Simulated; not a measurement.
A run. Input:

Input:
```yaml
crystal:
  lattice:
    - [4.1478800839, 0.0, 0.0]
    - [0.0, 4.1478800839, 0.0]
    - [0.0, 0.0, 4.1478800839]
  atoms:
    - { symbol: Ca, position: [0.0, 0.0, 0.0] }
    - { symbol: B, position: [0.2018314569, 0.5, 0.5] }
    - { symbol: B, position: [0.7981685431, 0.5, 0.5] }
    - { symbol: B, position: [0.5, 0.2018314569, 0.5] }
    - { symbol: B, position: [0.5, 0.7981685431, 0.5] }
    - { symbol: B, position: [0.5, 0.5, 0.2018314569] }
    - { symbol: B, position: [0.5, 0.5, 0.7981685431] }
kpoints:
  mp_grid: { grid: [10, 10, 10] }
  band_path:
    path:
      - [[0.0, 0.0, 0.0], [0.0, 0.5, 0.0], [0.5, 0.5, 0.0], [0.0, 0.0, 0.0], [0.5, 0.5, 0.5], [0.0, 0.5, 0.0]]  # Γ-X-M-Γ-R-X
      - [[0.5, 0.5, 0.5], [0.5, 0.5, 0.0]]  # R-M
    npoints: 18
basis: { xc_grid: 2 }
hamiltonian:
  xc: pbe
  pseudopotentials: { kind: paw }
scf:
  n_extra_bands: 14
  convergence: { dr2_threshold: 0.0000000001 }
  occupations: { method: gaussian, width: 0.05 }
checkpoint: { write: metal.run }
output:
  forces: true
  stress: true
  eigenvalues: true
  cutoff_correction: 700 eV
  dos:
    e_range: [-15.0, 12.0]
    de: 0.05
    nscf_kmesh: { grid: [15, 15, 15] }
    projected: { site_lists: { cell: [B, Ca] } }
```

Output (shortened):

```
Pseudopotential: Ca, paw, valence charge 10
Pseudopotential: B, paw, valence charge 3
Functional definition: PBE
Crystal: 7 atoms, lattice volume = 71.364 Å³
Basis set: ecut = 420 eV, 1365 PW (Γ), exchange–correlation on 60×60×60 points (8 copies of the dense FFT grid, shifted against one another)
Bands: 28, of which v1, the nominal top of the filled ones, is band 14 counted from 1 (13 counted from 0)
Symmetry: 48 space group operations
Space group: Pm-3m (ITA 221), of the structure as read, at distance tolerance 4.1e-5 Å
k-points: 56 of 1000
SCF iter   1: F=—  HF=-2755.210928 eV  |F-HF|=—  |Δ(HF+E_count)|=         —  Δρ=1.50e-3  dr2=1.31e-3  ethr=1.77e-3  ⟨swp⟩=6.7  Hψ=8756  notcnv=0  defer=88
preconditioner: auto → Kerker (q_TF=auto, 2.334 Å⁻¹)
SCF iter   2: F=—  HF=-2755.211746 eV  |F-HF|=—  |Δ(HF+E_count)|=   8.17e-4  Δρ=7.95e-4  dr2=2.27e-4  ethr=4.68e-6  ⟨swp⟩=2.2  Hψ=2633  notcnv=0  defer=173
SCF iter   3: F=—  HF=-2755.211963 eV  |F-HF|=—  |Δ(HF+E_count)|=   2.17e-4  Δρ=4.37e-4  dr2=8.98e-5  ethr=8.12e-7  ⟨swp⟩=1.0  Hψ=1212  notcnv=0  defer=173
SCF iter   4: F=—  HF=-2755.212055 eV  |F-HF|=—  |Δ(HF+E_count)|=   9.20e-5  Δρ=5.94e-5  dr2=4.80e-6  ethr=3.21e-7  ⟨swp⟩=2.9  Hψ=1871  notcnv=0  defer=173
SCF iter   5: F=—  HF=-2755.212060 eV  |F-HF|=—  |Δ(HF+E_count)|=   4.67e-6  Δρ=1.95e-5  dr2=8.08e-7  ethr=1.71e-8  ⟨swp⟩=2.2  Hψ=1610  notcnv=0  defer=173
SCF iter   6: F=—  HF=-2755.212059 eV  |F-HF|=—  |Δ(HF+E_count)|=   9.02e-7  Δρ=8.72e-6  dr2=1.60e-7  ethr=2.89e-9  ⟨swp⟩=2.3  Hψ=1511  notcnv=0  defer=173
SCF iter   7: F=—  HF=-2755.212059 eV  |F-HF|=—  |Δ(HF+E_count)|=   4.73e-8  Δρ=2.94e-6  dr2=1.96e-8  ethr=5.72e-10  ⟨swp⟩=2.3  Hψ=1829  notcnv=0  defer=173
SCF iter   8: F=—  HF=-2755.212059 eV  |F-HF|=—  |Δ(HF+E_count)|=   6.10e-9  Δρ=1.16e-6  dr2=3.05e-9  ethr=6.99e-11  ⟨swp⟩=1.4  Hψ=1294  notcnv=0  defer=173
SCF iter   9: F=-2755.212059 eV  HF=-2755.212059 eV  |F-HF|=6.32e-11  |Δ(HF+E_count)|=   1.05e-9  Δρ=1.93e-7  dr2=8.07e-11  ethr=1.00e-12  ⟨swp⟩=8.5  Hψ=8940  notcnv=0
SCF 1 converged in 9 iterations: F = -2755.212059 eV  dr2 = 8.07e-11
NSCF: frozen V_eff on 110 k-points
NSCF: frozen V_eff on 120 k-points
SCF converged after 9 iterations
Free energy (F): -2755.212059 eV
Harris-Foulkes:  -2755.212059 eV  (|F-HF|=6.32e-11)
Internal energy: -2755.211763 eV  (E = F + TS)
E sigma→0 (E₀):  -2755.211911 eV
Entropy (-TS):   -0.000296 eV (-0.042 meV/atom)
Estimated correction to a cutoff of 700 eV: -0.010908 eV
Fermi energy:    8.377964 eV
--- Per-component energies (eV) ---
  E_band       = -92.408259
  E_kinetic    = 577.744014
  E_local      = -864.886174  (includes V_loc(G=0)·N_el)
  E_nonlocal   = 132.189969
  E_hartree    = 273.354606
  E_xc         = -332.832677
  E_vxc        = -403.529443  (∫ρ·V_xc dr)
  E_paw        = -1330.093238  (= ΣΔE_a)
  E_vpaw       = -80.635750  (= ΣTr[D̂ρ^β])
  E_aug_tail   = -0.000022  (compensation charges beyond the density's cutoff)
  E_ewald      = -1210.688240
  E_smearing   = -0.000296  (= −TS)
  E_closure    = 0.000000  (closes the sum)
  Σ components = -2755.212059   (vs F -2755.212059, Δ=0.00e0)
  [band-id]    e_kinetic+e_local+e_nonlocal+2·e_hartree+e_vxc+e_vpaw+e_augmentation_tail = -92.408195   (vs E_band -92.408259, Δ=6.47e-5)
--- Forces (eV/Å), atoms counted from 1 ---
  atom   1  Ca     0.00000000     0.00000000     0.00000000
  atom   2  B      0.00075068     0.00000000     0.00000000
  atom   3  B     -0.00075068     0.00000000     0.00000000
  atom   4  B      0.00000000     0.00075068     0.00000000
  atom   5  B      0.00000000    -0.00075068     0.00000000
  atom   6  B      0.00000000     0.00000000     0.00075068
  atom   7  B      0.00000000     0.00000000    -0.00075068
  max |Σ_I F_I| component: 2.72e-17 eV/Å
--- Stress (GPa, compression-positive) ---
        0.014186       0.000000       0.000000
        0.000000       0.014186       0.000000
        0.000000       0.000000       0.014186
  P = ⅓ Tr σ = 0.0142 GPa (0.142 kbar)
--- Band table (eV; the first three rows and the last of 56) ---
  k-point 0: bands = ["-32.8678", "-13.8485", "-13.8485", "-13.8485", "-6.0975", "1.4732", "1.7491", "1.7491", "1.7491", "3.0382", "3.0382", "8.0115", "8.0115", "8.0115", "11.1616", "11.1616", "11.1616", "11.6876", "11.6876", "13.0481", "13.0481", "13.0481", …
  k-point 1: bands = ["-32.8676", "-13.8540", "-13.8479", "-13.8479", "-6.0645", "0.8866", "1.7816", "1.7816", "1.9397", "3.0705", "3.5454", "7.7186", "7.7186", "8.0436", "10.4220", "11.4788", "11.4788", "11.7583", "12.4520", "12.9276", "12.9276", "12.9593", …
  k-point 2: bands = ["-32.8670", "-13.8685", "-13.8462", "-13.8462", "-5.9743", "0.1186", "1.8718", "1.8718", "2.0489", "3.1593", "4.5139", "7.1172", "7.1172", "8.1317", "9.5716", "11.8777", "11.8777", "11.9469", "12.7276", "13.0234", "13.0234", "13.2995", …
  k-point 55: bands = ["-32.8611", "-13.8844", "-13.8844", "-13.8844", "-5.2036", "-0.1457", "-0.1457", "-0.1457", "3.9865", "3.9865", "3.9865", "7.2511", "7.2511", "7.2511", "12.5832", "13.0449", "13.0449", "13.1352", "13.1352", "13.1352", "13.9940", …
```

Cost: around 14 core-seconds (rough) on shared cores.

The PBE relaxation kept the symmetry of its start. The measured gap is 1.00 eV (temperature not stated; as given in Zhigang Wu, D. J. Singh, R. E. Cohen, Physical Review B (2004), arXiv:cond-mat/0401246), which this level misses.

Potentials: the later of the program's two PAW sets.

The program is a plane-wave DFT code.
